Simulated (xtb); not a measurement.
xtb input (GFN1-xTB):

```bash
xtb mol.xyz --gfn 1 --opt tight --chrg 0 --uhf 0
```
mol.xyz:
```
12

O      0.01896663    -0.71043085     0.00501195
C     -0.00767407     0.70487061    -0.00510197
C      1.32701526    -1.23358840    -0.00630597
C     -1.44885685     1.16522519     0.00822254
H      0.53191605     1.09348631     0.87107085
H      0.51138476     1.08044940    -0.89918082
H      1.24509694    -2.31950930     0.00264131
H      1.87638747    -0.92393236    -0.90539463
H      1.89703806    -0.91081970     0.87514254
H     -1.97905540     0.78806055    -0.86721785
H     -1.95854557     0.80108383     0.90118280
H     -1.49886130     2.25558362     0.00077261
```

Output:

```
           -------------------------------------------------
          |                Calculation Setup                |
           -------------------------------------------------

           -------------------------------------------------
          |                 G F N 1 - x T B                 |
           -------------------------------------------------

        Reference                      10.1021/acs.jctc.7b00118
      * Hamiltonian:
        H0-scaling (s, p, d)           1.850000    2.250000    2.000000
        zeta-weighting                 0.000000
      * Dispersion:
        s8                             2.400000
        a1                             0.630000
        a2                             5.000000
        s9                             0.000000
      * Repulsion:
        kExp                           1.500000
        rExp                           1.000000
      * Coulomb:
        alpha                          2.000000
        third order                    atomic
        anisotropic                    false
      * Halogen bond correction:
        rad-scale                      1.300000
        damping                        0.440000

          ...................................................
          :                      SETUP                      :
          :.................................................:
          :  # basis functions                  32          :
          :  # atomic orbitals                  32          :
          :  # shells                           24          :
          :  # electrons                        26          :
          :  # halogen bonds                     0          :
          :  max. iterations                   250          :
          :  Hamiltonian                  GFN1-xTB          :
          :  restarted?                      false          :
          :  GBSA solvation                  false          :
          :  PC potential                    false          :
          :  electronic temp.          300.0000000     K    :
          :  accuracy                    1.0000000          :
          :  -> integral cutoff          0.2500000E+02      :
          :  -> integral neglect         0.1000000E-07      :
          :  -> SCF convergence          0.1000000E-05 Eh   :
          :  -> wf. convergence          0.2000000E-04 e    :
          :  Broyden damping             0.4000000          :
          :  net charge                          0          :
          :  unpaired electrons                  0          :
          ...................................................

 iter      E             dE          RMSdq      gap      omega  full diag
   1    -15.4679075 -0.154679E+02  0.721E+00    8.13       0.0  T
   2    -15.5101849 -0.422774E-01  0.433E+00    8.11       1.0  T
   3    -15.5108535 -0.668629E-03  0.911E-01    8.15       1.0  T
   4    -15.5120189 -0.116539E-02  0.950E-02    8.16       1.0  T
   5    -15.5120795 -0.606198E-04  0.230E-02    8.14       1.3  T
   6    -15.5120826 -0.301555E-05  0.367E-03    8.14       7.9  T
   7    -15.5120826 -0.624964E-07  0.125E-03    8.14      23.1  T
[...]
         8        2.0000           -0.5355834             -14.5740
         9        2.0000           -0.5116200             -13.9219
        10        2.0000           -0.4950019             -13.4697
        11        2.0000           -0.4909575             -13.3596
        12        2.0000           -0.4782029             -13.0126
        13        2.0000           -0.4376643             -11.9095 (HOMO)
        14                         -0.1380763              -3.7572 (LUMO)
        15                         -0.1163333              -3.1656
        16                         -0.1118759              -3.0443
        17                         -0.0901308              -2.4526
        18                         -0.0648493              -1.7646
        19                         -0.0625356              -1.7017
        20                         -0.0569671              -1.5502
        21                         -0.0385586              -1.0492
        22                          0.0699695               1.9040
        23                          0.0979285               2.6648
        24                          0.1619625               4.4072
       ...                                ...                  ...
        32                          0.4488542              12.2139
      -------------------------------------------------------------
                  HL-Gap            0.2995879 Eh            8.1522 eV
             Fermi-level           -0.2878703 Eh           -7.8333 eV

  Mulliken/CM5 charges         n(s)   n(p)   n(d)
     1O    -0.46643 -0.57309   1.683  4.783  0.000
     2C     0.20509  0.12214   0.990  2.804  0.000
     3C     0.17477  0.05421   0.968  2.857  0.000
     4C    -0.09034 -0.23849   1.008  3.082  0.000
     5H     0.00770  0.06882   0.992  0.000  0.000
     6H     0.00770  0.06882   0.992  0.000  0.000
     7H     0.03270  0.09268   0.967  0.000  0.000
     8H     0.01098  0.06907   0.989  0.000  0.000
     9H     0.01098  0.06907   0.989  0.000  0.000
    10H     0.04093  0.09500   0.959  0.000  0.000
    11H     0.04093  0.09500   0.959  0.000  0.000
    12H     0.02499  0.07676   0.975  0.000  0.000

Wiberg/Mayer (AO) data.
largest (>0.10) Wiberg bond orders for each atom

 ---------------------------------------------------------------------------
     #   Z sym  total        # sym  WBO       # sym  WBO       # sym  WBO
 ---------------------------------------------------------------------------
     1   8 O    2.007 --     3 C    0.956     2 C    0.943
     2   6 C    3.924 --     4 C    1.013     5 H    0.974     6 H    0.974
                             1 O    0.943
     3   6 C    3.924 --     7 H    0.983     8 H    0.981     9 H    0.981
                             1 O    0.956
     4   6 C    3.996 --     2 C    1.013    12 H    0.989    11 H    0.986
                            10 H    0.986
     5   1 H    1.012 --     2 C    0.974
     6   1 H    1.012 --     2 C    0.974
     7   1 H    1.017 --     3 C    0.983
     8   1 H    1.011 --     3 C    0.981
     9   1 H    1.011 --     3 C    0.981
    10   1 H    1.006 --     4 C    0.986
    11   1 H    1.006 --     4 C    0.986
    12   1 H    1.004 --     4 C    0.989
 ---------------------------------------------------------------------------

Topologies differ in total number of bonds
Writing topology from bond orders to xtbtopo.mol

 dipole moment from electron density (au)
     X       Y       Z
   0.6264   0.4464  -0.0106  total (Debye):    1.955

           -------------------------------------------------
          |                Geometry Summary                 |
           -------------------------------------------------

      molecular mass/u    :       60.0951386
   center of mass at/Å    :       -0.0043549      -0.0210437       0.0002055
  moments of inertia/u·Å² :        0.1791550E+02   0.1224080E+03   0.1307355E+03
rotational constants/cm⁻¹ :        0.9409524E+00   0.1377168E+00   0.1289446E+00

 * 11 selected distances

     #   Z          #   Z                                           value/Å
     1   8 O        2   6 C                                       1.4161807
     1   8 O        3   6 C                                       1.4082213
     2   6 C        4   6 C                                       1.5222764 (max)
     2   6 C        5   1 H                                       1.1032333
     2   6 C        6   1 H                                       1.1032333
     3   6 C        7   1 H                                       1.0917186
     3   6 C        8   1 H                                       1.0996311
     3   6 C        9   1 H                                       1.0996311
     4   6 C       10   1 H                                       1.0896040
Note: The following floating-point exceptions are signalling: IEEE_DENORMAL
normal termination of xtb
     4   6 C       11   1 H                                       1.0896040
     4   6 C       12   1 H                                       1.0893658 (min)

 * 3 distinct bonds (by element types)

   Z      Z             #   av. dist./Å        max./Å        min./Å
   1 H    6 C           8     1.0957526     1.1032333     1.0893658
   6 C    6 C           1     1.5222764     1.5222764     1.5222764
   6 C    8 O           2     1.4122010     1.4161807     1.4082213

optimized geometry written to: xtbopt.xyz

           -------------------------------------------------
          | TOTAL ENERGY              -15.357607563082 Eh   |
          | GRADIENT NORM               0.000140591459 Eh/α |
          | HOMO-LUMO GAP               8.152202923175 eV   |
           -------------------------------------------------

------------------------------------------------------------------------
------------------------------------------------------------------------
 total:
 SCF:
 ANC optimizer:
```
